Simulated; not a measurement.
# CH5 (doublet): one geometry, many settings at distance H1–H2 along a hydrogen transfer = 0.745 Å

What do other methods and options give for CH5 (doublet) at this geometry, and how long do they take?

Program: an electronic-structure code, Gaussian basis. Level of theory: the settings change from run to run. These are calculated values, not measurements.

14 further runs of the same task are left out: 6 that didn't finish, 8 set aside as unsound or not needed.

### 1 The system

The geometry derives from fragments relaxed apart (PBE0/def2-TZVP) and kept rigid, so it is no stationary point. A hydrogen atom is moved between rigid fragments.

6 atoms, charge 0, spin multiplicity 2.

Atoms are counted from 1 here; the program's logs count them from 0.

Bond lengths: H1–H2 0.745 Å, C3–H4 1.080 Å, C3–H5 1.080 Å, C3–H6 1.080 Å. Angles: H4–C3–H5 120.0°, H4–C3–H6 120.0°, H5–C3–H6 120.0°.

### 2 MP2 on UHF/6-31G

The input, in.yaml:

```yaml
crystal:
  periodic: [false, false, false]
  atoms:
    - {symbol: H, position_ang: [-2.140888, 0.000000, 0.000000]}
    - {symbol: H, position_ang: [-1.395888, 0.000000, 0.000000]}
    - {symbol: C, position_ang: [0.237112, 0.000000, 0.000000]}
    - {symbol: H, position_ang: [0.237112, -1.080023, 0.000000]}
    - {symbol: H, position_ang: [0.237112, 0.540011, 0.935327]}
    - {symbol: H, position_ang: [0.237112, 0.540012, -0.935327]}
basis:
  gaussian: {orbitals: 6-31G}
magnetization: {spin_polarized: true, initial_magnetization: 1}
correlation: {method: mp2, electrons: outside_noble_gas}
accuracy: high
```

The run is started by

```sh
dft run in.yaml --threads 1 --pin off --events-out ev --progress --plain --max-ram 2393MiB
```

The program printed:

```text
Functional definition: HF
  name "HF"
  cite "Fock, Z. Phys. 61, 126 (1930) doi:10.1007/BF01340294"
  parent pbe
  exchange = exact_x
  correlation = 0
463 factors; integrals over basis functions are off by at most 2.6e-9 eV
mean field evaluation 1: about -1105.2523 eV, gradient 1.0e1 eV
mean field evaluation 2: about -1105.2482 eV, gradient 1.0e1 eV
mean field evaluation 4: about -1106.0577 eV, gradient 1.3e0 eV
mean field evaluation 8: about -1106.0840 eV, gradient 4.6e-3 eV
mean field -1106.08398133 eV, -40.6478365831 hartree, gradient 9.9e-9 eV, S^2 0.769629; 0 other end points of the search recorded, 0 dependent functions left out
1 core orbitals not correlated: weight in the atoms' cores, before any rotation towards them, 1.000 or more for the frozen orbitals, at most 0.000 for the correlated occupied ones
reference -1106.08398133 eV, -40.6478365831 hartree; 5, 4 occupied and 13, 14 virtual orbitals, 463 factors
second order -2.59177163 eV of doubles, -0.00000000 eV of singles
Total energy: -1108.67575295 eV, -40.7430824335 hartree
```

Wall time 0.12 s (1 thread of Arm Neoverse V1, shared host).

From the report: ⟨S²⟩ of the determinant 0.770 (pure doublet: 0.75).

### 3 CASSCF(5,3)/6-31G

Edit in.yaml of step 2 so:

```diff
@@ -11,4 +11,3 @@
   gaussian: {orbitals: 6-31G}
-magnetization: {spin_polarized: true, initial_magnetization: 1}
-correlation: {method: mp2, electrons: outside_noble_gas}
-accuracy: high
+magnetization: {spin_polarized: false, initial_magnetization: 1}
+correlation: {active_space: {window: {electrons: 5, orbitals: 3}, states: [{multiplicity: 2, weights: [1, 1, 1]}]}}
```

Launched as before.

The program printed:

```text
Functional definition: HF
  name "HF"
  cite "Fock, Z. Phys. 61, 126 (1930) doi:10.1007/BF01340294"
  parent pbe
  exchange = exact_x
  correlation = 0
440 factors; integrals over basis functions are off by at most 6.6e-8 eV
mean field evaluation 1: about -1105.2308 eV, gradient 1.3e1 eV
mean field evaluation 2: about -1105.2267 eV, gradient 1.3e1 eV
mean field evaluation 4: about -1105.9419 eV, gradient 1.6e0 eV
mean field evaluation 8: about -1105.9549 eV, gradient 2.9e-5 eV
mean field -1105.95491363 eV, -40.6430934327 hartree, gradient 1.6e-6 eV, S^2 0.750000; 0 other end points of the search recorded, 0 dependent functions left out
reference -1105.95491363 eV, -40.6430934327 hartree; 6, 5 occupied and 13, 14 virtual orbitals, 440 factors
state -1105.91016121 eV, -40.6414488118 hartree
state -1097.75044909 eV, -40.3415849221 hartree
state -1097.75044874 eV, -40.3415849093 hartree
Total energy: -1100.47035302 eV, -40.4415395477 hartree
```

Wall time 0.15 s (1 thread of Arm Neoverse V1, shared host).

From the report: 3 determinants; active occupations (of the averaged states) 1.67, 1.67, 1.67.

### 4 MRCISD+Q(3,2)/6-31G

Edit in.yaml of step 3 so:

```diff
@@ -12,2 +12,3 @@
 magnetization: {spin_polarized: false, initial_magnetization: 1}
-correlation: {active_space: {window: {electrons: 5, orbitals: 3}, states: [{multiplicity: 2, weights: [1, 1, 1]}]}}
+correlation: {method: fic_mrcisd_q, electrons: outside_noble_gas, active_space: {window: {electrons: 3, orbitals: 2}}}
+accuracy: high
```

Same command.

The program printed, shortened:

```text
Functional definition: HF
  name "HF"
  cite "Fock, Z. Phys. 61, 126 (1930) doi:10.1007/BF01340294"
  parent pbe
[...]
463 factors; integrals over basis functions are off by at most 2.6e-9 eV
[...]
mean field -1105.95491363 eV, -40.6430934328 hartree, gradient 7.5e-8 eV, S^2 0.750000; 0 other end points of the search recorded, 0 dependent functions left out
reference -1105.95491363 eV, -40.6430934328 hartree; 6, 5 occupied and 13, 14 virtual orbitals, 463 factors
state -1105.95491363 eV, -40.6430934328 hartree
contracted CI cycle   1: correlation 0.00000000 eV, 0.0000000000 hartree, residual 1.44e1 eV
contracted CI cycle   2: correlation -3.11743996 eV, -0.1145638055 hartree, residual 2.46e0 eV
contracted CI cycle   3: correlation -3.23225228 eV, -0.1187830803 hartree, residual 7.11e-1 eV
contracted CI cycle   4: correlation -3.24220512 eV, -0.1191488404 hartree, residual 1.84e-1 eV
contracted CI cycle   5: correlation -3.24300984 eV, -0.1191784133 hartree, residual 4.92e-2 eV
contracted CI cycle   6: correlation -3.24307635 eV, -0.1191808575 hartree, residual 1.49e-2 eV
contracted CI cycle   7: correlation -3.24308146 eV, -0.1191810453 hartree, residual 4.43e-3 eV
contracted CI cycle   8: correlation -3.24308186 eV, -0.1191810599 hartree, residual 1.32e-3 eV
contracted CI cycle   9: correlation -3.24308189 eV, -0.1191810611 hartree, residual 2.95e-4 eV
contracted CI cycle  10: correlation -3.24308189 eV, -0.1191810611 hartree, residual 7.69e-5 eV
contracted CI cycle  11: correlation -3.24308189 eV, -0.1191810611 hartree, residual 2.05e-5 eV
contracted CI cycle  12: correlation -3.24308189 eV, -0.1191810611 hartree, residual 5.75e-6 eV
contracted CI cycle  13: correlation -3.24308189 eV, -0.1191810611 hartree, residual 1.67e-6 eV
state -1105.95491363 eV, -40.6430934328 hartree; corrected -1109.39594994 eV, -40.7695491846 hartree
WARN: 1 active orbitals are nearly empty or full. The corrections depend on them more than the energy does, and are more stable in an active space without them
Total energy: -1109.39594994 eV, -40.7695491846 hartree
```

It took 0.3 s on 1 thread of Arm Neoverse V1, shared host.

From the report: 2 determinants; active occupations 2.00, 1.00. The report marks this result as in doubt.

### 5 CCSDT(Q)/B on ROHF/STO-3G

Edit in.yaml of step 4 so:

```diff
@@ -10,5 +10,5 @@
 basis:
-  gaussian: {orbitals: 6-31G}
+  gaussian: {orbitals: STO-3G, fitting: {mean_field: def2-universal-jkfit}}
 magnetization: {spin_polarized: false, initial_magnetization: 1}
-correlation: {method: fic_mrcisd_q, electrons: outside_noble_gas, active_space: {window: {electrons: 3, orbitals: 2}}}
+correlation: {method: ccsdt_q_b, electrons: all}
 accuracy: high
```

Same command.

The program printed, shortened:

```text
Functional definition: HF
  name "HF"
  cite "Fock, Z. Phys. 61, 126 (1930) doi:10.1007/BF01340294"
  parent pbe
[...]
165 factors; integrals over basis functions are off by at most 3.8e-3 eV
[...]
mean field -1092.92244440 eV, -40.1641590222 hartree, gradient 9.0e-9 eV, S^2 0.750000; 0 other end points of the search recorded, 0 dependent functions left out
[...]
reference -1092.92244440 eV, -40.1641590222 hartree; 6, 5 occupied and 4, 5 virtual orbitals, 165 factors
second order -1.50586580 eV of doubles, -0.06384931 eV of singles
cycle   1  -2.04658959 eV  change   -4.7e-1 eV  update   5.2e-2
[...]
cycle  19  -2.33610343 eV  change   4.2e-10 eV  update  9.3e-10
perturbative correction -0.00066041 eV, -0.0000242696 hartree
Total energy: -1095.25920823 eV, -40.2500335092 hartree
```

Run time: 2.3 s. Hardware: 1 thread of Arm Neoverse V1, shared host.

From the report: correlation -2.3368 eV; T1 0.015; largest double amplitude 0.07.

### 6 All runs side by side

Where basis and cores are those of an earlier FCI/6-31G run (-1109.4016 eV), and the state is the same kind, the miss against it is given. † marks a result that the program doubts.

```tsv
level	correlated	functions	energy (eV)	from FCI (meV)	time
MP2 on UHF/6-31G	outside noble gas	19	-1108.6758	725.9	0.12 s
CASSCF(5,3)/6-31G (mean of several states)		19	-1100.4704		0.15 s
MRCISD+Q(3,2)/6-31G †	outside noble gas	19	-1109.3959	5.7	0.3 s
CCSDT(Q)/B on ROHF/STO-3G	all	10	-1095.2592		2.3 s
```

### 7 Outcome

```
quantity                             value
    runs                                 4
quickest          MP2 on UHF/6-31G, 0.12 s
 slowest  CCSDT(Q)/B on ROHF/STO-3G, 2.3 s
```

In words: Total energies in different bases, with other cores or another treatment of relativity can't be set against each other. CCSDT(Q)/B on ROHF/STO-3G took 19 times as long as MP2 on UHF/6-31G; the jobs differ in more than the method. Among the correlated runs with a miss given, it spans +6 to +726 meV.
